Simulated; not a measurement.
# Os, first-principles data

Os:
```
Os
1.0
    2.72856     0.00000     0.00000
   -1.36428     2.36300     0.00000
    0.00000     0.00000     4.30955
Os
2
Direct
  0.33333   0.66667   0.75000
  0.66667   0.33333   0.25000
```

Space group P6_3/mmc (No. 194), hcp (Mg type); conventional cell a = b = 2.7286 Å, c = 4.3096 Å, α = β = 90.00°, γ = 120.00°.

Method: plane-wave PAW PBEsol. Geometry: relaxed at this level of theory. Other levels are named where they apply.

### Cell and energy

```yaml
volume_per_atom: 13.89 Å³
density: 22.74 g/cm³
```

### Electronic structure

```yaml
electronic_character: metallic (no gap)
Density of states at the Fermi level: 0.59 states/eV per atom (mean over ±0.08 eV)
```

Measured values beside these (the calculation is for a static lattice, so differences also hold thermal and zero-point effects unless the basis says static lattice):

| quantity | measured | PBEsol | basis and source |
|---|---|---|---|
| V (Å³/atom) | 13.85 | 13.89 | static lattice; 0 K; as given in K. Lejaeghere, V. Van Speybroeck, G. Van Oost et al., Critical reviews in solid state and materials sciences (2013), arXiv:1204.2733 |

The cell was relaxed with PBEsol under the symmetry of its start. The run is not spin-polarised. Axis ratios of metals converge slowly with the k-mesh, so a and c are less sure than the volume. Spin–orbit coupling is left out wherever it is not named.

Potentials: the earlier of the program's two PAW sets. The files were generated under PBE; for other functionals the program regenerates the frozen cores, and for LDA and PBEsol the local potential too.
